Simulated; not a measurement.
# Sn: computed property card

Sn (diamond, Fd-3m), a = b = c = 6.4737 Å, α = β = γ = 90.00°; the cell used has 2 atoms.

Space group Fd-3m (No. 227), diamond; conventional cell a = 6.4737 Å, b = 6.4737 Å, c = 6.4737 Å, α = 90.00°, β = 90.00°, γ = 90.00°.

Method: DFT-LDA with PAW potentials. Structure relaxed to zero pressure with the same functional. Other levels are named where they apply.

Cell and energy:

| Quantity | Result |
|---|---|
| Volume per atom | 33.91 Å³ |
| Density | 5.81 g/cm³ |

Electronic structure:

| Item | Value |
|---|---|
| Electronic character | metallic (no gap) |
| Density of states at the Fermi level | 0.04 states/eV per atom (mean over ±0.08 eV) |

Mechanics:

| Quantity | Result |
|---|---|
| Bulk modulus (Birch–Murnaghan fit) | 446 kbar |
| Pressure derivative B′ | 4.9 |
| Elastic constants (relaxed ions, GPa) | C11 = 66.3, C12 = 34.0, C44 = 28.5 |
| Mechanical stability | stable (all eigenvalues of C positive) |
| Hill bulk and shear moduli | 44.7 and 22.7 GPa |
| Young's modulus | 58.2 GPa |
| Poisson's ratio | 0.28 |
| Debye temperature from the elastic constants | 203 K |

Phonons:

| Item | Value |
|---|---|
| Highest zone-centre frequency | 185 cm⁻¹ |
| Zone-centre stability | no imaginary mode at Γ |
| Dynamical stability on the path | stable (no imaginary branch) |
| Zero-point energy | 22.4 meV/atom |
| Vibrational entropy at 300 K | 43.6 J/(K·mol of atoms) |

Measured values beside these (the calculation is for a static lattice, so differences also hold thermal and zero-point effects unless the basis says static lattice):

| quantity | measured | LDA | basis and source |
|---|---|---|---|
| gap (eV) | 0.00 | 0.00 (no spin–orbit coupling) | temperature not stated; as given in arXiv:1807.05623 |
| a (Å) | 6.477 | 6.474 | static lattice; 0 K; static lattice: zero-point anharmonic expansion removed; as given in Daniel Mejia-Rodriguez, S. B. Trickey, Physical review. B. (2018), arXiv:1807.09216 |
| B₀ (GPa) | 42.8 | 44.6 | static lattice; 0 K; 0 K value with the zero-point phonon effect removed; as given in Daniel Mejia-Rodriguez, S. B. Trickey, Physical review. B. (2018), arXiv:1807.09216 |
| C11 (GPa) | 69.0 | 66.3 | 0 K or low temperature; as given in arXiv:2110.11888 |
| C12 (GPa) | 29.3 | 34.0 | 0 K or low temperature; as given in arXiv:2110.11888 |
| C44 (GPa) | 36.2 | 28.5 | 0 K or low temperature; as given in arXiv:2110.11888 |

This is a known low-temperature phase of the composition, computed here at zero pressure and temperature. The cell was relaxed with LDA under the symmetry of its start. As this level gives no gap, shear constants depend on the k-mesh and smearing (Fermi–Dirac, 0.1 eV here). As this level gives no gap, phonon frequencies hold no LO–TO term and depend on the k-mesh and smearing (Fermi–Dirac, 0.1 eV here). Scalar-relativistic: spin–orbit coupling is off unless named, which matters more the heavier the elements.

Potentials: the earlier of the program's two PAW sets. The files were generated under PBE; for other functionals the program regenerates the frozen cores, and for LDA and PBEsol the local potential too.
